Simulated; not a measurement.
**BeBH3 (singlet): B2PLYP, RKS PBE0, RPA-PBE over a scan of the distance Be2–H5, 6-31G**

Aim: run BeBH3 (singlet) with these functionals over a scan of the distance Be2–H5, and hold them against the top wave-function level at the same points.

Program: an electronic-structure code, Gaussian basis. Level of theory: 6-31G, all electrons in the functionals, frozen cores in the correlation of double hybrids and RPA. These are calculated values, not measurements.

Plan: B2PLYP, RKS PBE0, RPA-PBE, at 1.048 Å; 1.185 Å; 1.341 Å; 1.449 Å; 1.654 Å; 1.892 Å; 2.172 Å; 2.538 Å; 2.953 Å; 3.696 Å; 4.462 Å (not every functional at every point).

38 further runs of the same task are left out: 22 for a known fault of the program, 13 that didn't finish, 3 set aside as unsound or not needed. Runs told in other sessions of the task aren't counted.

## (1) The system

The geometry derives from a PBE0/def2-TZVP stationary point (not a proven minimum). One bond is set to the value named and the two fragments are kept rigid.

5 atoms, charge 0, spin multiplicity 1.

Atoms are counted from 1 here; the program's logs count them from 0.

Bond lengths: B1–Be2 1.873 Å, B1–H3 1.202 Å, B1–H4 1.202 Å, Be2–H5 1.341 Å. Angles: Be2–B1–H3 123.4°, Be2–B1–H4 123.4°, H3–B1–H4 113.2°, B1–Be2–H5 180.0°.

No dispersion term is added.

The geometry shown and the zero of energy belong to the point 1.341 Å. The yardstick, FCI, and other wave-function levels (R restricted, U unrestricted, valence and pair active spaces) come from earlier runs.

## (2) B2PLYP, 1.048 Å

in.yaml reads:

```yaml
crystal:
  periodic: [false, false, false]
  atoms:
    - {symbol: B, position_ang: [0.000000, 0.000000, 0.809358]}
    - {symbol: Be, position_ang: [0.000000, 0.000000, -1.063803]}
    - {symbol: H, position_ang: [0.000000, 1.003181, 1.471214]}
    - {symbol: H, position_ang: [0.000000, -1.003180, 1.471214]}
    - {symbol: H, position_ang: [0.000000, 0.000000, -2.111803]}
basis:
  gaussian: {orbitals: 6-31G}
hamiltonian: {xc: {name: B2PLYP}}
correlation: {electrons: outside_noble_gas}
```

Started as:

```console
dft run in.yaml --threads 1 --pin off --events-out ev --progress --plain --max-ram 2393MiB
```

The program printed, cut to the lines that bear on the results:

```text
Functional definition: B2PLYP
  name "B2PLYP"
  cite "Grimme, J. Chem. Phys. 124, 034108 (2006) doi:10.1063/1.2148954"
  cite "Becke, Phys. Rev. A 38, 3098 (1988) doi:10.1103/PhysRevA.38.3098"
  cite "Lee, Yang & Parr, Phys. Rev. B 37, 785 (1988) doi:10.1103/PhysRevB.37.785"
[...]
347 factors; integrals over basis functions are off by at most 2.5e-4 eV
[...]
mean field -1120.22098926 eV, -41.1673620421 hartree, gradient 8.5e-6 eV, S^2 0.000000; 0 other end points of the search recorded, 0 dependent functions left out
2 core orbitals not correlated: weight in the atoms' cores, before any rotation towards them, 1.000 or more for the frozen orbitals, at most 0.000 for the correlated occupied ones
reference -1120.22112154 eV, -41.1673669033 hartree; 4, 4 occupied and 18, 18 virtual orbitals, 347 factors
second order -2.46589366 eV of doubles, -0.00000000 eV of singles
Total energy: -1120.88691282 eV, -41.1918342818 hartree
```

Wall time 0.36 s (1 thread of AMD EPYC 9B14, shared host).

## (3) B2PLYP, 1.185 Å

in.yaml reads:

```yaml
crystal:
  periodic: [false, false, false]
  atoms:
    - {symbol: B, position_ang: [0.000000, 0.000000, 0.815402]}
    - {symbol: Be, position_ang: [0.000000, 0.000000, -1.057759]}
    - {symbol: H, position_ang: [0.000000, 1.003181, 1.477258]}
    - {symbol: H, position_ang: [0.000000, -1.003180, 1.477258]}
    - {symbol: H, position_ang: [0.000000, 0.000000, -2.242759]}
basis:
  gaussian: {orbitals: 6-31G}
hamiltonian: {xc: {name: B2PLYP}}
correlation: {electrons: outside_noble_gas}
```

The command is unchanged.

The program printed, cut to the lines that bear on the results:

```text
Functional definition: B2PLYP
  name "B2PLYP"
  cite "Grimme, J. Chem. Phys. 124, 034108 (2006) doi:10.1063/1.2148954"
  cite "Becke, Phys. Rev. A 38, 3098 (1988) doi:10.1103/PhysRevA.38.3098"
  cite "Lee, Yang & Parr, Phys. Rev. B 37, 785 (1988) doi:10.1103/PhysRevB.37.785"
[...]
347 factors; integrals over basis functions are off by at most 2.5e-4 eV
[...]
mean field -1120.98447476 eV, -41.1954196169 hartree, gradient 8.3e-6 eV, S^2 0.000000; 0 other end points of the search recorded, 0 dependent functions left out
2 core orbitals not correlated: weight in the atoms' cores, before any rotation towards them, 1.000 or more for the frozen orbitals, at most 0.000 for the correlated occupied ones
reference -1120.98460658 eV, -41.1954244613 hartree; 4, 4 occupied and 18, 18 virtual orbitals, 347 factors
second order -2.48278394 eV of doubles, -0.00000000 eV of singles
Total energy: -1121.65495825 eV, -41.2200594306 hartree
```

Run time: 0.36 s. Hardware: 1 thread of AMD EPYC 9B14, shared host.

## (4) B2PLYP, 1.341 Å

in.yaml reads:

```yaml
crystal:
  periodic: [false, false, false]
  atoms:
    - {symbol: B, position_ang: [0.000000, 0.000000, 0.822294]}
    - {symbol: Be, position_ang: [0.000000, 0.000000, -1.050867]}
    - {symbol: H, position_ang: [0.000000, 1.003181, 1.484150]}
    - {symbol: H, position_ang: [0.000000, -1.003180, 1.484150]}
    - {symbol: H, position_ang: [0.000000, 0.000000, -2.392096]}
basis:
  gaussian: {orbitals: 6-31G}
hamiltonian: {xc: {name: B2PLYP}}
correlation: {electrons: outside_noble_gas}
```

Launched as before.

The program printed, cut to the lines that bear on the results:

```text
Functional definition: B2PLYP
  name "B2PLYP"
  cite "Grimme, J. Chem. Phys. 124, 034108 (2006) doi:10.1063/1.2148954"
  cite "Becke, Phys. Rev. A 38, 3098 (1988) doi:10.1103/PhysRevA.38.3098"
  cite "Lee, Yang & Parr, Phys. Rev. B 37, 785 (1988) doi:10.1103/PhysRevB.37.785"
[...]
347 factors; integrals over basis functions are off by at most 2.5e-4 eV
[...]
mean field -1121.19970205 eV, -41.2033290740 hartree, gradient 8.1e-6 eV, S^2 0.000000; 0 other end points of the search recorded, 0 dependent functions left out
2 core orbitals not correlated: weight in the atoms' cores, before any rotation towards them, 1.000 or more for the frozen orbitals, at most 0.000 for the correlated occupied ones
reference -1121.19983289 eV, -41.2033338820 hartree; 4, 4 occupied and 18, 18 virtual orbitals, 347 factors
second order -2.51132157 eV of doubles, -0.00000000 eV of singles
Total energy: -1121.87788971 eV, -41.2282520107 hartree
```

Wall time 0.33 s (1 thread of AMD EPYC 9B14, shared host).

## (5) B2PLYP, 1.449 Å

in.yaml reads:

```yaml
crystal:
  periodic: [false, false, false]
  atoms:
    - {symbol: B, position_ang: [0.000000, 0.000000, 0.827049]}
    - {symbol: Be, position_ang: [0.000000, 0.000000, -1.046112]}
    - {symbol: H, position_ang: [0.000000, 1.003181, 1.488905]}
    - {symbol: H, position_ang: [0.000000, -1.003180, 1.488905]}
    - {symbol: H, position_ang: [0.000000, 0.000000, -2.495112]}
basis:
  gaussian: {orbitals: 6-31G}
hamiltonian: {xc: {name: B2PLYP}}
correlation: {electrons: outside_noble_gas}
```

Same command.

The program printed, cut to the lines that bear on the results:

```text
Functional definition: B2PLYP
  name "B2PLYP"
  cite "Grimme, J. Chem. Phys. 124, 034108 (2006) doi:10.1063/1.2148954"
  cite "Becke, Phys. Rev. A 38, 3098 (1988) doi:10.1103/PhysRevA.38.3098"
  cite "Lee, Yang & Parr, Phys. Rev. B 37, 785 (1988) doi:10.1103/PhysRevB.37.785"
[...]
347 factors; integrals over basis functions are off by at most 2.5e-4 eV
[...]
mean field -1121.11478643 eV, -41.2002084825 hartree, gradient 8.1e-6 eV, S^2 0.000000; 0 other end points of the search recorded, 0 dependent functions left out
2 core orbitals not correlated: weight in the atoms' cores, before any rotation towards them, 1.000 or more for the frozen orbitals, at most 0.000 for the correlated occupied ones
reference -1121.11491740 eV, -41.2002132955 hartree; 4, 4 occupied and 18, 18 virtual orbitals, 347 factors
second order -2.53582242 eV of doubles, -0.00000000 eV of singles
Total energy: -1121.79958946 eV, -41.2253745294 hartree
```

It took 0.33 s on 1 thread of AMD EPYC 9B14, shared host.

From 1.341 Å: +1.8 kcal/mol.

## (6) B2PLYP, 1.654 Å

in.yaml reads:

```yaml
crystal:
  periodic: [false, false, false]
  atoms:
    - {symbol: B, position_ang: [0.000000, 0.000000, 0.836093]}
    - {symbol: Be, position_ang: [0.000000, 0.000000, -1.037068]}
    - {symbol: H, position_ang: [0.000000, 1.003181, 1.497949]}
    - {symbol: H, position_ang: [0.000000, -1.003180, 1.497949]}
    - {symbol: H, position_ang: [0.000000, 0.000000, -2.691068]}
basis:
  gaussian: {orbitals: 6-31G}
hamiltonian: {xc: {name: B2PLYP}}
correlation: {electrons: outside_noble_gas}
```

Launched as before.

The program printed, cut to the lines that bear on the results:

```text
Functional definition: B2PLYP
  name "B2PLYP"
  cite "Grimme, J. Chem. Phys. 124, 034108 (2006) doi:10.1063/1.2148954"
  cite "Becke, Phys. Rev. A 38, 3098 (1988) doi:10.1103/PhysRevA.38.3098"
  cite "Lee, Yang & Parr, Phys. Rev. B 37, 785 (1988) doi:10.1103/PhysRevB.37.785"
[...]
347 factors; integrals over basis functions are off by at most 2.5e-4 eV
[...]
mean field -1120.68140501 eV, -41.1842820089 hartree, gradient 9.2e-6 eV, S^2 0.000000; 0 other end points of the search recorded, 0 dependent functions left out
2 core orbitals not correlated: weight in the atoms' cores, before any rotation towards them, 1.000 or more for the frozen orbitals, at most 0.000 for the correlated occupied ones
reference -1120.68153776 eV, -41.1842868876 hartree; 4, 4 occupied and 18, 18 virtual orbitals, 347 factors
second order -2.59251213 eV of doubles, -0.00000000 eV of singles
Total energy: -1121.38151604 eV, -41.2100106147 hartree
```

Wall time 0.36 s (1 thread of AMD EPYC 9B14, shared host).

From 1.341 Å: +11.4 kcal/mol.

## (7) B2PLYP, 1.892 Å

in.yaml reads:

```yaml
crystal:
  periodic: [false, false, false]
  atoms:
    - {symbol: B, position_ang: [0.000000, 0.000000, 0.846593]}
    - {symbol: Be, position_ang: [0.000000, 0.000000, -1.026568]}
    - {symbol: H, position_ang: [0.000000, 1.003181, 1.508449]}
    - {symbol: H, position_ang: [0.000000, -1.003180, 1.508449]}
    - {symbol: H, position_ang: [0.000000, 0.000000, -2.918568]}
basis:
  gaussian: {orbitals: 6-31G}
hamiltonian: {xc: {name: B2PLYP}}
correlation: {electrons: outside_noble_gas}
```

Launched as before.

The program printed, cut to the lines that bear on the results:

```text
Functional definition: B2PLYP
  name "B2PLYP"
  cite "Grimme, J. Chem. Phys. 124, 034108 (2006) doi:10.1063/1.2148954"
  cite "Becke, Phys. Rev. A 38, 3098 (1988) doi:10.1103/PhysRevA.38.3098"
  cite "Lee, Yang & Parr, Phys. Rev. B 37, 785 (1988) doi:10.1103/PhysRevB.37.785"
[...]
347 factors; integrals over basis functions are off by at most 2.5e-4 eV
[...]
mean field -1119.98527003 eV, -41.1586995204 hartree, gradient 1.8e-6 eV, S^2 0.000000; 0 other end points of the search recorded, 0 dependent functions left out
2 core orbitals not correlated: weight in the atoms' cores, before any rotation towards them, 1.000 or more for the frozen orbitals, at most 0.000 for the correlated occupied ones
reference -1119.98540524 eV, -41.1587044893 hartree; 4, 4 occupied and 18, 18 virtual orbitals, 347 factors
second order -2.67772634 eV of doubles, -0.00000000 eV of singles
Total energy: -1120.70839136 eV, -41.1852737389 hartree
```

It took 0.36 s on 1 thread of AMD EPYC 9B14, shared host.

From 1.341 Å: +27.0 kcal/mol.

## (8) B2PLYP, 2.172 Å

in.yaml reads:

```yaml
crystal:
  periodic: [false, false, false]
  atoms:
    - {symbol: B, position_ang: [0.000000, 0.000000, 0.858945]}
    - {symbol: Be, position_ang: [0.000000, 0.000000, -1.014216]}
    - {symbol: H, position_ang: [0.000000, 1.003181, 1.520801]}
    - {symbol: H, position_ang: [0.000000, -1.003180, 1.520801]}
    - {symbol: H, position_ang: [0.000000, 0.000000, -3.186216]}
basis:
  gaussian: {orbitals: 6-31G}
magnetization: {spin_polarized: true, initial_magnetization: 0}
hamiltonian: {xc: {name: B2PLYP}}
correlation: {electrons: outside_noble_gas}
```

Launched as before.

The program printed, cut to the lines that bear on the results:

```text
Functional definition: B2PLYP
  name "B2PLYP"
  cite "Grimme, J. Chem. Phys. 124, 034108 (2006) doi:10.1063/1.2148954"
  cite "Becke, Phys. Rev. A 38, 3098 (1988) doi:10.1103/PhysRevA.38.3098"
  cite "Lee, Yang & Parr, Phys. Rev. B 37, 785 (1988) doi:10.1103/PhysRevB.37.785"
[...]
347 factors; integrals over basis functions are off by at most 2.5e-4 eV
[...]
mean field -1119.11654282 eV, -41.1267743841 hartree, gradient 2.7e-6 eV, S^2 0.000000; 2 other end points of the search recorded, 0 dependent functions left out
2 core orbitals not correlated: weight in the atoms' cores, before any rotation towards them, 1.000 or more for the frozen orbitals, at most 0.000 for the correlated occupied ones
reference -1119.11667832 eV, -41.1267793637 hartree; 4, 4 occupied and 18, 18 virtual orbitals, 347 factors
second order -2.81349964 eV of doubles, -0.00000000 eV of singles
Total energy: -1119.87632322 eV, -41.1546957989 hartree
```

It took 0.51 s on 1 thread of AMD EPYC 9B14, shared host.

From the report: ⟨S²⟩ of the determinant 0.000 (pure singlet: 0.00).

From 1.341 Å: +46.2 kcal/mol.

## (9) B2PLYP, 2.538 Å

in.yaml reads:

```yaml
crystal:
  periodic: [false, false, false]
  atoms:
    - {symbol: B, position_ang: [0.000000, 0.000000, 0.875092]}
    - {symbol: Be, position_ang: [0.000000, 0.000000, -0.998069]}
    - {symbol: H, position_ang: [0.000000, 1.003181, 1.536948]}
    - {symbol: H, position_ang: [0.000000, -1.003180, 1.536948]}
    - {symbol: H, position_ang: [0.000000, 0.000000, -3.536069]}
basis:
  gaussian: {orbitals: 6-31G}
magnetization: {spin_polarized: true, initial_magnetization: 0}
hamiltonian: {xc: {name: B2PLYP}}
correlation: {electrons: outside_noble_gas}
```

Launched as before.

The program printed, cut to the lines that bear on the results:

```text
Functional definition: B2PLYP
  name "B2PLYP"
  cite "Grimme, J. Chem. Phys. 124, 034108 (2006) doi:10.1063/1.2148954"
  cite "Becke, Phys. Rev. A 38, 3098 (1988) doi:10.1103/PhysRevA.38.3098"
  cite "Lee, Yang & Parr, Phys. Rev. B 37, 785 (1988) doi:10.1103/PhysRevB.37.785"
[...]
347 factors; integrals over basis functions are off by at most 2.5e-4 eV
[...]
mean field -1118.16902500 eV, -41.0919537465 hartree, gradient 1.6e-6 eV, S^2 0.364249; 4 other end points of the search recorded, 0 dependent functions left out
2 core orbitals not correlated: weight in the atoms' cores, before any rotation towards them, 1.000 or more for the frozen orbitals, at most 0.000 for the correlated occupied ones
reference -1118.16915905 eV, -41.0919586727 hartree; 4, 4 occupied and 18, 18 virtual orbitals, 347 factors
second order -2.51282260 eV of doubles, -0.00000000 eV of singles
Total energy: -1118.84762115 eV, -41.1168916951 hartree
```

Wall time 1.1 s (1 thread of AMD EPYC 9B14, shared host).

From the report: ⟨S²⟩ of the determinant 0.364 (pure singlet: 0.00).

From 1.341 Å: +69.9 kcal/mol.

(Part 1 of 3 ends here.)
